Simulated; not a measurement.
# Al2H2 (singlet): correlated methods under varied settings at scale of all distances = 1.287

What do other methods and options give for Al2H2 (singlet) at this geometry, and how long do they take?

Computed with an electronic-structure code, Gaussian basis. Level: the settings change from run to run.

8 further runs of the same task are left out: 6 that didn't finish, 2 set aside as unsound or not needed.

### Step 1. The system

The geometry derives from a PBE0/def2-TZVP stationary point (not a proven minimum). All distances are scaled together.

4 atoms, charge 0, spin multiplicity 1.

Atoms are counted from 1 here; the program's logs count them from 0.

No contacts short enough for the rule that draws bonds.

Coordinates:

```tsv
atom	x (Å)	y (Å)	z (Å)
Al1	0.00000	-0.19756	1.68390
Al2	0.00000	0.19756	-1.68390
H3	0.00000	1.47220	2.93760
H4	0.00000	-1.47220	-2.93760
```

### Step 2. HF/def2-mTZVP

File in.yaml:

```yaml
crystal:
  periodic: [false, false, false]
  atoms:
    - {symbol: Al, position_ang: [0.000000, -0.197560, 1.683897]}
    - {symbol: Al, position_ang: [0.000000, 0.197560, -1.683897]}
    - {symbol: H, position_ang: [0.000000, 1.472197, 2.937598]}
    - {symbol: H, position_ang: [0.000000, -1.472197, -2.937598]}
basis:
  gaussian: {orbitals: def2-mTZVP, point_charges: [{charge: 0.50, position_ang: [3.830, -0.064, -0.560]}]}
magnetization: {spin_polarized: false}
hamiltonian: {xc: hf}
output: {orbitals: {seedname: orbitals}}
```

Launch:

```bash
$ dft run in.yaml --threads 1 --pin off --events-out ev --progress --plain --max-ram 2393MiB
```

What it wrote:

```text
Functional definition: HF
  name "HF"
  cite "Fock, Z. Phys. 61, 126 (1930) doi:10.1007/BF01340294"
  parent pbe
  exchange = exact_x
  correlation = 0
458 factors; integrals over basis functions are off by at most 4.9e-4 eV
mean field evaluation 1: about -13192.5414 eV, gradient 1.1e1 eV
mean field evaluation 2: about -13192.5419 eV, gradient 1.1e1 eV
mean field evaluation 4: about -13193.5123 eV, gradient 1.0e0 eV
mean field evaluation 8: about -13193.5237 eV, gradient 8.1e-4 eV
mean field -13193.52368690 eV, -484.8530526020 hartree, gradient 1.8e-5 eV, S^2 0.000000; 0 other end points of the search recorded, 0 dependent functions left out
reference -13193.52368690 eV, -484.8530526020 hartree; 14, 14 occupied and 36, 36 virtual orbitals, 458 factors
Total energy: -13193.52368690 eV, -484.8530526020 hartree
```

It took 0.24 s on 1 thread of Arm Neoverse V1, shared host.

### Step 3. CASCI(8,6)/6-31G

File in.yaml:

```yaml
crystal:
  periodic: [false, false, false]
  atoms:
    - {symbol: Al, position_ang: [0.000000, -0.197560, 1.683897]}
    - {symbol: Al, position_ang: [0.000000, 0.197560, -1.683897]}
    - {symbol: H, position_ang: [0.000000, 1.472197, 2.937598]}
    - {symbol: H, position_ang: [0.000000, -1.472197, -2.937598]}
basis:
  gaussian: {orbitals: 6-31G, point_charges: [{charge: -0.50, position_ang: [3.140, 0.136, -0.051]}]}
correlation: {active_space: {window: {electrons: 8, orbitals: 6}, fixed_orbitals: true}}
accuracy: high
```

Same command.

What it wrote:

```text
Functional definition: HF
  name "HF"
  cite "Fock, Z. Phys. 61, 126 (1930) doi:10.1007/BF01340294"
  parent pbe
  exchange = exact_x
  correlation = 0
647 factors; integrals over basis functions are off by at most 3.0e-9 eV
mean field evaluation 1: about -13191.9683 eV, gradient 1.0e1 eV
mean field evaluation 2: about -13191.9692 eV, gradient 1.0e1 eV
mean field evaluation 4: about -13192.9485 eV, gradient 6.9e-1 eV
mean field evaluation 8: about -13192.9545 eV, gradient 9.0e-4 eV
mean field -13192.95452179 eV, -484.8321361699 hartree, gradient 2.6e-8 eV, S^2 0.000000; 0 other end points of the search recorded, 0 dependent functions left out
reference -13192.95452179 eV, -484.8321361699 hartree; 14, 14 occupied and 16, 16 virtual orbitals, 647 factors
state -13193.18143854 eV, -484.8404752069 hartree
Total energy: -13193.18143854 eV, -484.8404752069 hartree
```

Run time: 0.33 s. Hardware: 1 thread of Arm Neoverse V1, shared host.

From the report: 225 determinants; active occupations 2.00, 2.00, 1.99, 1.97, 0.03, 0.01.

### Step 4. CCSDT(Q)/B on RHF/6-31G

File in.yaml:

```yaml
crystal:
  periodic: [false, false, false]
  atoms:
    - {symbol: Al, position_ang: [0.000000, -0.197560, 1.683897]}
    - {symbol: Al, position_ang: [0.000000, 0.197560, -1.683897]}
    - {symbol: H, position_ang: [0.000000, 1.472197, 2.937598]}
    - {symbol: H, position_ang: [0.000000, -1.472197, -2.937598]}
basis:
  gaussian: {orbitals: 6-31G}
magnetization: {spin_polarized: false}
correlation: {method: ccsdt_q_b, electrons: outside_noble_gas}
output: {forces: true}
```

Same command.

What it wrote, shortened:

```text
Functional definition: HF
  name "HF"
  cite "Fock, Z. Phys. 61, 126 (1930) doi:10.1007/BF01340294"
  parent pbe
[...]
608 factors; integrals over basis functions are off by at most 1.3e-7 eV
[...]
mean field -13192.52573944 eV, -484.8163787095 hartree, gradient 6.9e-6 eV, S^2 0.000000; 0 other end points of the search recorded, 0 dependent functions left out; unrestricted orbitals would lower it
10 core orbitals not correlated: weight in the atoms' cores, before any rotation towards them, 1.000 or more for the frozen orbitals, at most 0.000 for the correlated occupied ones
reference -13192.52573944 eV, -484.8163787095 hartree; 4, 4 occupied and 16, 16 virtual orbitals, 608 factors
second order -1.85347508 eV of doubles, -0.00000000 eV of singles
cycle   1  -2.46370448 eV  change   -6.1e-1 eV  update   1.0e-1
[...]
cycle  20  -3.00085471 eV  change   -6.1e-7 eV  update   3.2e-7
perturbative correction -0.00420664 eV, -0.0001545912 hartree
[...]
Total energy: -13195.53080080 eV, -484.9268126773 hartree
Atom 0 at     0.000000    -0.197560     1.683897 Å, force    -0.000000     1.256932     0.788805 eV/Å
Atom 1 at     0.000000     0.197560    -1.683897 Å, force     0.000000    -1.256932    -0.788805 eV/Å
Atom 2 at     0.000000     1.472197     2.937598 Å, force    -0.000000    -1.243136    -0.937004 eV/Å
Atom 3 at     0.000000    -1.472197    -2.937598 Å, force    -0.000000     1.243136     0.937004 eV/Å
Dipole moment:    -0.000000     0.000000    -0.000000 e Å
```

It took 3.2 s on 1 thread of Arm Neoverse V1, shared host.

From the report: correlation -3.0051 eV; T1 0.027; largest double amplitude 0.12.

### Step 5. BCCD/6-31G

in.yaml, as its differences from that of step 4:

```diff
@@ -9,4 +9,4 @@
   gaussian: {orbitals: 6-31G}
-magnetization: {spin_polarized: false}
-correlation: {method: ccsdt_q_b, electrons: outside_noble_gas}
-output: {forces: true}
+magnetization: {spin_polarized: true, initial_magnetization: 0}
+hamiltonian: {xc: {name: PBE}}
+correlation: {method: bccd, electrons: outside_noble_gas, diis_vectors: 12}
```

Same command.

What it wrote, shortened:

```text
Functional definition: PBE
  name "PBE"
  cite "Perdew, Burke & Ernzerhof, Phys. Rev. Lett. 77, 3865 (1996) doi:10.1103/PhysRevLett.77.3865"
  parent pbe
[...]
340 factors; integrals over basis functions are off by at most 1.9e-4 eV
[...]
mean field -13213.95460274 eV, -485.6038749105 hartree, gradient 2.2e-6 eV, S^2 0.000000; 7 other end points of the search recorded, 0 dependent functions left out
10 core orbitals not correlated: weight in the atoms' cores, before any rotation towards them, 1.000 or more for the frozen orbitals, at most 0.000 for the correlated occupied ones
reference -13191.95659148 eV, -484.7954629074 hartree; 4, 4 occupied and 16, 16 virtual orbitals, 340 factors
second order -2.14702651 eV of doubles, -0.31705080 eV of singles
cycle   1  -2.99298316 eV  change   -5.4e-1 eV  update   9.6e-2
[...]
cycle  12  -3.39162964 eV  change   -5.4e-6 eV  update   4.8e-6
Total energy: -13195.34822111 eV, -484.9201029977 hartree
```

It took 3.4 s on 1 thread of Arm Neoverse V1, shared host.

From the report: ⟨S²⟩ of the determinant 0.000 (pure singlet: 0.00); correlation -3.3916 eV; largest double amplitude 0.11.

### Step 6. CISD/STO-3G

File in.yaml:

```yaml
crystal:
  periodic: [false, false, false]
  atoms:
    - {symbol: Al, position_ang: [0.000000, -0.197560, 1.683897]}
    - {symbol: Al, position_ang: [0.000000, 0.197560, -1.683897]}
    - {symbol: H, position_ang: [0.000000, 1.472197, 2.937598]}
    - {symbol: H, position_ang: [0.000000, -1.472197, -2.937598]}
basis:
  gaussian: {orbitals: STO-3G}
correlation: {active_space: {ras: {orbitals: [14, 0, 6], electrons: 28, max_holes: 2, max_particles: 2}, fixed_orbitals: true}}
```

Launched as before.

What it wrote:

```text
Functional definition: HF
  name "HF"
  cite "Fock, Z. Phys. 61, 126 (1930) doi:10.1007/BF01340294"
  parent pbe
  exchange = exact_x
  correlation = 0
207 factors; integrals over basis functions are off by at most 5.7e-5 eV
mean field evaluation 1: about -13027.5798 eV, gradient 1.9e1 eV
mean field evaluation 2: about -13027.6000 eV, gradient 1.9e1 eV
mean field evaluation 4: about -13030.8666 eV, gradient 6.0e-1 eV
mean field evaluation 8: about -13030.8617 eV, gradient 2.0e-5 eV
mean field -13030.86169875 eV, -478.8753347938 hartree, gradient 1.5e-6 eV, S^2 0.000000; 0 other end points of the search recorded, 0 dependent functions left out
reference -13030.86169875 eV, -478.8753347938 hartree; 14, 14 occupied and 6, 6 virtual orbitals, 207 factors
state -13033.90687150 eV, -478.9872428281 hartree
Total energy: -13033.90687150 eV, -478.9872428281 hartree
```

Run time: 0.66 s. Hardware: 1 thread of Arm Neoverse V1, shared host.

From the report: 2,599 determinants.

### Step 7. HF/def2-SVP

in.yaml, as its differences from that of step 6:

```diff
@@ -8,3 +8,5 @@
 basis:
-  gaussian: {orbitals: STO-3G}
-correlation: {active_space: {ras: {orbitals: [14, 0, 6], electrons: 28, max_holes: 2, max_particles: 2}, fixed_orbitals: true}}
+  gaussian: {orbitals: def2-SVP}
+magnetization: {spin_polarized: true, initial_magnetization: 0}
+hamiltonian: {xc: hf}
+output: {orbitals: {seedname: orbitals}}
```

Launched as before.

What it wrote, shortened:

```text
Functional definition: HF
  name "HF"
  cite "Fock, Z. Phys. 61, 126 (1930) doi:10.1007/BF01340294"
  parent pbe
[...]
418 factors; integrals over basis functions are off by at most 1.4e-3 eV
[...]
mean field -13189.35269732 eV, -484.6997715621 hartree, gradient 1.8e-5 eV, S^2 0.301960; 5 other end points of the search recorded, 0 dependent functions left out
reference -13189.35269732 eV, -484.6997715621 hartree; 14, 14 occupied and 32, 32 virtual orbitals, 418 factors
Total energy: -13189.35269732 eV, -484.6997715621 hartree
```

Run time: 1.4 s. Hardware: 1 thread of Arm Neoverse V1, shared host.

From the report: ⟨S²⟩ of the determinant 0.302 (pure singlet: 0.00).

### Step 8. MP2 on RHF/6-31G

in.yaml, as its differences from that of step 7:

```diff
@@ -8,5 +8,6 @@
 basis:
-  gaussian: {orbitals: def2-SVP}
-magnetization: {spin_polarized: true, initial_magnetization: 0}
-hamiltonian: {xc: hf}
-output: {orbitals: {seedname: orbitals}}
+  gaussian: {orbitals: 6-31G}
+magnetization: {spin_polarized: false}
+correlation: {method: mp2, electrons: valence}
+accuracy: high
+output: {forces: true}
```

The command is unchanged.

What it wrote, shortened:

```text
Functional definition: HF
  name "HF"
  cite "Fock, Z. Phys. 61, 126 (1930) doi:10.1007/BF01340294"
  parent pbe
[...]
647 factors; integrals over basis functions are off by at most 2.9e-9 eV
[...]
mean field -13192.52573948 eV, -484.8163787110 hartree, gradient 2.9e-8 eV, S^2 0.000000; 0 other end points of the search recorded, 0 dependent functions left out; unrestricted orbitals would lower it
[...]
10 core orbitals not correlated: weight in the atoms' cores, before any rotation towards them, 1.000 or more for the frozen orbitals, at most 0.000 for the correlated occupied ones
reference -13192.52573948 eV, -484.8163787110 hartree; 4, 4 occupied and 16, 16 virtual orbitals, 647 factors
second order -1.85347511 eV of doubles, -0.00000000 eV of singles
[...]
Total energy: -13194.37921460 eV, -484.8844926650 hartree
Atom 0 at     0.000000    -0.197560     1.683897 Å, force    -0.000000     1.471464     1.024964 eV/Å
Atom 1 at     0.000000     0.197560    -1.683897 Å, force     0.000000    -1.471464    -1.024964 eV/Å
Atom 2 at     0.000000     1.472197     2.937598 Å, force    -0.000000    -1.474164    -1.120921 eV/Å
Atom 3 at     0.000000    -1.472197    -2.937598 Å, force    -0.000000     1.474164     1.120921 eV/Å
Dipole moment:    -0.000000     0.000000     0.000000 e Å
```

It took 0.78 s on 1 thread of Arm Neoverse V1, shared host.

### Step 9. MP2 on RHF/def2-SVPD

in.yaml, as its differences from that of step 8:

```diff
@@ -8,6 +8,6 @@
 basis:
-  gaussian: {orbitals: 6-31G}
+  gaussian: {orbitals: def2-SVPD}
 magnetization: {spin_polarized: false}
 correlation: {method: mp2, electrons: valence}
-accuracy: high
+scf: {lower_state_search: off}
 output: {forces: true}
```

Same command.

What it wrote, shortened:

```text
Functional definition: HF
  name "HF"
  cite "Fock, Z. Phys. 61, 126 (1930) doi:10.1007/BF01340294"
  parent pbe
[...]
582 factors; integrals over basis functions are off by at most 9.0e-4 eV
[...]
mean field -13189.42945354 eV, -484.7025923013 hartree, gradient 9.7e-7 eV, S^2 0.000000; 0 other end points of the search recorded, 0 dependent functions left out; unrestricted orbitals would lower it
10 core orbitals not correlated: weight in the atoms' cores, before any rotation towards them, 1.000 or more for the frozen orbitals, at most 0.000 for the correlated occupied ones
reference -13189.42945354 eV, -484.7025923013 hartree; 4, 4 occupied and 50, 50 virtual orbitals, 582 factors
second order -3.10980658 eV of doubles, -0.00000000 eV of singles
[...]
Total energy: -13192.53926012 eV, -484.8168755851 hartree
Atom 0 at     0.000000    -0.197560     1.683897 Å, force    -0.000000     1.691687     1.166076 eV/Å
Atom 1 at     0.000000     0.197560    -1.683897 Å, force     0.000000    -1.691687    -1.166076 eV/Å
Atom 2 at     0.000000     1.472197     2.937598 Å, force     0.000000    -1.725225    -1.351056 eV/Å
Atom 3 at     0.000000    -1.472197    -2.937598 Å, force     0.000000     1.725225     1.351056 eV/Å
Dipole moment:    -0.000000     0.000000     0.000000 e Å
Checks for a lower state left out: starts, cluster_reference, orbital_swaps, neighbouring_geometries, increment
```

It took 0.72 s on 1 thread of Arm Neoverse V1, shared host.

### Step 10. CASSCF(2,8)/6-31G

in.yaml, as its differences from that of step 9:

```diff
@@ -8,6 +8,3 @@
 basis:
-  gaussian: {orbitals: def2-SVPD}
-magnetization: {spin_polarized: false}
-correlation: {method: mp2, electrons: valence}
-scf: {lower_state_search: off}
-output: {forces: true}
+  gaussian: {orbitals: 6-31G}
+correlation: {active_space: {window: {electrons: 2, orbitals: 8}}}
```

The command is unchanged.

What it wrote:

```text
Functional definition: HF
  name "HF"
  cite "Fock, Z. Phys. 61, 126 (1930) doi:10.1007/BF01340294"
  parent pbe
  exchange = exact_x
  correlation = 0
340 factors; integrals over basis functions are off by at most 1.9e-4 eV
mean field evaluation 1: about -13191.5916 eV, gradient 1.0e1 eV
mean field evaluation 2: about -13191.5923 eV, gradient 1.0e1 eV
mean field evaluation 4: about -13192.5194 eV, gradient 6.9e-1 eV
mean field evaluation 8: about -13192.5257 eV, gradient 4.7e-4 eV
mean field -13192.52572883 eV, -484.8163783194 hartree, gradient 4.2e-6 eV, S^2 0.000000; 0 other end points of the search recorded, 0 dependent functions left out
reference -13192.52572883 eV, -484.8163783194 hartree; 14, 14 occupied and 16, 16 virtual orbitals, 340 factors
state -13193.21769820 eV, -484.8418077247 hartree
Total energy: -13193.21769820 eV, -484.8418077247 hartree
```

Run time: 9 s. Hardware: 1 thread of Arm Neoverse V1, shared host.

From the report: 64 determinants; active occupations 1.91, 0.04, 0.04, 0.01, 0.00, 0.00, 0.00, 0.00.

### Step 11. All runs side by side

Where basis and cores are those of an earlier FCI/6-31G run (-13195.5325 eV), and the state is the same kind, the miss against it is given.

```tsv
level	correlated	functions	energy (eV)	from FCI (meV)	time
HF/def2-mTZVP (beside a point charge)		50	-13193.5237		0.24 s
CASCI(8,6)/6-31G (beside a point charge)		30	-13193.1814		0.33 s
CCSDT(Q)/B on RHF/6-31G	outside noble gas	30	-13195.5308	1.7	3.2 s
BCCD/6-31G (on PBE orbitals)	outside noble gas	30	-13195.3482	184.3	3.4 s
CISD/STO-3G	all	20	-13033.9069		0.66 s
HF/def2-SVP		46	-13189.3527		1.4 s
MP2 on RHF/6-31G	valence	30	-13194.3792	1153.3	0.78 s
MP2 on RHF/def2-SVPD	valence	64	-13192.5393		0.72 s
CASSCF(2,8)/6-31G		30	-13193.2177	2314.8	9 s
```

### Step 12. Outcome

| quantity | value |
| --- | --- |
| runs | 9 |
| quickest | HF/def2-mTZVP (beside a point charge), 0.24 s |
| slowest | CASSCF(2,8)/6-31G, 9 s |

Total energies in different bases, with other cores or another treatment of relativity can't be set against each other. CASSCF(2,8)/6-31G took 38 times as long as HF/def2-mTZVP (beside a point charge); the jobs differ in more than the method. Hartree-Fock, CASSCF and CASCI lack dynamic correlation by design. Cores frozen from Kohn-Sham orbitals shift the total energy.
